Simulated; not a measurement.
In DFT-PBEsol with PAW potentials, Ga2O3 in the monoclinic phase (C2/m; Pearson symbol mS20) relaxes to a = 12.279 Å, b = 3.047 Å, c = 5.810 Å, β = 103.7°. Ga on 4i has 6 nearest neighbours from 1.94 Å (octahedral); Ga on 4i has 4 nearest neighbours from 1.84 Å (tetrahedral); O on 4i has 3 nearest neighbours from 1.84 Å (trigonal planar). Its formation energy from the elements is -1.89 eV/atom, with no fitted shifts.

It is gapped at this level: 2.22 eV (smallest direct gap 2.25 eV). HSE06 on the same cell gives 4.13 eV. Gap from PBEsol with spin–orbit coupling: 2.22 eV. The electron mass is 0.22, 0.23, 0.24 mₑ (principal values). The hole mass is 3.1, 3.4, 4.4 mₑ (principal values).

The bulk modulus is 162 GPa. The elastic constants imply a Debye temperature near 534 K. Born charges are Ga +2.90 to +3.27, O -2.17 to -1.98 e.

Measured, for comparison: gap (eV) 4.85 [ARPES, indirect, as cited; room temperature; as given in Kelsey A. Mengle, Guangsha Shi, Dylan Bayerl et al., Applied Physics Letters (2016), arXiv:1902.02681] against 2.22 (2.22 with spin–orbit coupling); HSE06 4.13. The calculation is for a static lattice.

The cell was relaxed with PBEsol under the symmetry of its start. The references are the lowest solids computed at this level, not always the standard phases (solids in place of the gases). Spin–orbit coupling is left out wherever it is not named.

Potentials: the earlier of the program's two PAW sets. The files were generated under PBE; for other functionals the program regenerates the frozen cores, and for LDA and PBEsol the local potential too.
